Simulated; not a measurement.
According to plane-wave PAW r²SCAN, CsCl in the CsCl type structure (Pm-3m) relaxes to a = 4.140 Å. Cs has 8 nearest neighbours from 3.59 Å (cubic); Cl has 8 nearest neighbours from 3.59 Å (cubic). Its formation energy from the elements is -2.19 eV/atom, with no fitted shifts.

The Kohn–Sham gap is 5.91 eV (direct). The valence maximum lies at Γ and the conduction minimum at Γ. HSE06 on the same cell gives 6.53 eV. Gap from r²SCAN with spin–orbit coupling: 5.85 eV.

An equation-of-state fit gives a bulk modulus of 18.3 GPa. Bader charges are Cs +0.85, Cl -0.85 e.

Measured, for comparison: B₀ (GPa) 18.2 [room temperature; as given in arXiv:1605.08080] against 18.3; ΔH_f (eV/atom) -2.29 [room temperature; 298 K; as given in McBride, Gordon, Reno, NASA TM-4513 (1993)] against -2.19. The calculation is for a static lattice.

The r²SCAN relaxation kept the symmetry of its start. The references are the lowest solids computed at this level, not always the standard phases (solids in place of the gases). Spin–orbit coupling is left out wherever it is not named.

Potentials: the earlier of the program's two PAW sets. The files were generated under PBE; for other functionals the program regenerates the frozen cores, and for LDA and PBEsol the local potential too.
